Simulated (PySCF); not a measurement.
# AlCl2 (SMILES [Cl][Al][Cl]) at USVWN5/STO-3G

What is the energy change on altering one bond length of AlCl2 at USVWN5/STO-3G? Input form: a Python script.

The results are computed with PySCF 2.14.0.

7 further runs of the same task are left out: 7 set aside as unsound or not needed.

## (1) The system as given

AlCl2 has 3 atoms, charge 0, and is taken as a doublet. SMILES: `[Cl][Al][Cl]`. Geometry: relaxed at PBE0-D4/def2-TZVP.

Bond lengths: Cl1–Al2 2.102 Å, Al2–Cl3 2.102 Å. Angles: Cl1–Al2–Cl3 118.9°.

## (2) The energy at USVWN5/STO-3G

Input file calc.py:

```python
from pyscf import gto, dft

mol = gto.M(
    atom='''
Cl     1.374800     0.868300     0.838700
Al    -0.432100     0.520700    -0.177200
Cl    -0.953600    -1.453800    -0.674700
''',
    charge=0,
    spin=1,
    max_memory=1860,
    verbose=4,
    basis='sto-3g',
)

mf = dft.UKS(mol, xc='svwn')
mf.conv_tol = 1e-10
mf.grids.level = 5
mf.kernel()
if not mf.converged:
    mf = mf.newton().run(mf.mo_coeff, mf.mo_occ)

energy = mf.e_tot
print('E = %.10f Eh' % energy)
```

On the command line:

```
$ OMP_NUM_THREADS=1 python calc.py
```

Log:

```text
PySCF version 2.14.0

[INPUT] num. atoms = 3
[INPUT] num. electrons = 47
[INPUT] charge = 0
[INPUT] spin (= nelec alpha-beta = 2S) = 1
[INPUT] symmetry False subgroup None
[INPUT] Mole.unit = angstrom
[INPUT] Symbol           X                Y                Z      unit          X                Y                Z       unit  Magmom
[INPUT]  1 Cl     1.374800000000   0.868300000000   0.838700000000 AA    2.597995476052   1.640849193960   1.584913300673 Bohr   0.0
[INPUT]  2 Al    -0.432100000000   0.520700000000  -0.177200000000 AA   -0.816550658425   0.983980393061  -0.334859469273 Bohr   0.0
[INPUT]  3 Cl    -0.953600000000  -1.453800000000  -0.674700000000 AA   -1.802042832385  -2.747283839893  -1.274998216244 Bohr   0.0

nuclear repulsion = 153.526194899035
number of shells = 15
number of NR pGTOs = 81
number of NR cGTOs = 27
basis = sto-3g
ecp = {}

******** <class 'pyscf.dft.uks.UKS'> ********
method = UKS
initial guess = minao
damping factor = 0
level_shift factor = 0
DIIS = <class 'pyscf.scf.diis.CDIIS'>
diis_start_cycle = 1
diis_space = 8
diis_damp = 0
SCF conv_tol = 1e-10
SCF conv_tol_grad = None
SCF max_cycles = 50
direct_scf = True
direct_scf_tol = 1e-13
number electrons alpha = 24  beta = 23
XC library pyscf.dft.libxc version 7.0.0
    S. Lehtola, C. Steigemann, M. J.T. Oliveira, and M. A.L. Marques.,  SoftwareX 7, 1–5 (2018)
XC functionals = svwn
    P. A. M. Dirac.,  Math. Proc. Cambridge Philos. Soc. 26, 376 (1930)
    F. Bloch.,  Z. Phys. 57, 545 (1929)
    S. H. Vosko, L. Wilk, and M. Nusair.,  Can. J. Phys. 58, 1200 (1980)
radial grids:
    Treutler-Ahlrichs [JCP 102, 346 (1995); DOI:10.1063/1.469408] (M4) radial grids

becke partition: Becke, JCP 88, 2547 (1988); DOI:10.1063/1.454033
pruning grids: <function nwchem_prune>
grids dens level: 5
symmetrized grids: False
atomic radii adjust function: <function treutler_atomic_radii_adjust>
small_rho_cutoff = 0
Set gradient conv threshold to 1e-05
tot grids = 129144
init E= -1145.28206177617
[... the frontier-level lines of each cycle are left out ...]

cycle= 1 E= -1145.76284204407  delta_E= -0.481  |g|= 0.294  |ddm|=  1.7
cycle= 2 E= -1145.48102874903  delta_E= 0.282  |g|= 0.654  |ddm|= 1.94
cycle= 3 E= -1145.8597043345  delta_E= -0.379  |g|= 0.0165  |ddm|= 1.28
cycle= 4 E= -1145.85979415588  delta_E= -8.98e-05  |g|= 0.00637  |ddm|= 0.0349
cycle= 5 E= -1145.85984545305  delta_E= -5.13e-05  |g|= 0.000229  |ddm|= 0.0175
cycle= 6 E= -1145.85984551934  delta_E= -6.63e-08  |g|= 4.06e-05  |ddm|= 0.000738
cycle= 7 E= -1145.85984552085  delta_E= -1.51e-09  |g|= 1.86e-05  |ddm|= 0.000142
cycle= 8 E= -1145.85984552135  delta_E= -4.99e-10  |g|= 1.21e-06  |ddm|= 6.05e-05
cycle= 9 E= -1145.85984552135  delta_E= -2.27e-12  |g|= 1.18e-07  |ddm|= 5.14e-06
Extra cycle  E= -1145.85984552135  delta_E= -4.55e-13  |g|= 1.25e-07  |ddm|= 7.46e-07
converged SCF energy = -1145.85984552135  <S^2> = 0.75120935  2S+1 = 2.001209
E = -1145.8598455214 Eh
```

Wall time 2.2 s (1 thread of Arm Neoverse V2, shared host); peak memory 0.15 GiB.

## (3) The distorted shape

Input file job.py:

```python
from pyscf import gto, dft

mol = gto.M(
    atom=[
    ('Cl', (1.479095, 1.263183, 0.938196)),
    ('Al', (-0.327805, 0.915583, -0.077704)),
    ('Cl', (-0.953600, -1.453800, -0.674700)),
],
    max_memory=1860,
    basis='sto-3g',
    spin=1,
    charge=0,
    verbose=3,
)

mf = dft.UKS(mol, xc='svwn')
mf.conv_tol = 1e-10
mf.grids.level = 5
mf.kernel()
if not mf.converged:
    mf = mf.newton().run(mf.mo_coeff, mf.mo_occ)

e_tot = mf.e_tot
print(f'total energy: {e_tot:.8f} hartree')
```

On the command line:

```
$ OMP_NUM_THREADS=1 python job.py
```

Log:

```text
converged SCF energy = -1145.82592785197  <S^2> = 0.75152524  2S+1 = 2.0015247
total energy: -1145.82592785 hartree
```

Run time: 2.5 s. Hardware: 1 thread of Arm Neoverse V2, shared host; peak memory 0.15 GiB.

## (4) Outcome

At USVWN5/STO-3G:

| quantity | value |
| --- | --- |
| first shape: total energy | -1145.85985 Eh |
| first shape: dipole moment | 3.22 D |
| first shape: HOMO energy (highest over α and β) | -2.58 eV |
| first shape: LUMO energy (lowest over α and β) | -1.36 eV |
| first shape: ⟨S²⟩ | 0.751 |
| distorted shape: total energy | -1145.82593 Eh |
| distorted shape: dipole moment | 4.07 D |
| distorted shape: HOMO energy (highest over α and β) | -3.26 eV |
| distorted shape: LUMO energy (lowest over α and β) | -2.33 eV |
| distorted shape: ⟨S²⟩ | 0.752 |
| energy change with the Al2–Cl3 bond stretched from 2.102 to 2.522 Å | 0.923 eV |

**Reading.** With the Al2–Cl3 bond stretched from 2.102 to 2.522 Å the energy rises by 0.92 eV (89.1 kJ/mol). The first shape isn't relaxed at this level, so the change isn't measured from a minimum. The minimal basis adds a large error of its own. Mulliken charges (first shape) run from -0.38 on Cl1 to +0.76 on Al2; they depend strongly on the basis. Mulliken charges (distorted shape) run from -0.40 on Cl3 to +0.76 on Al2.
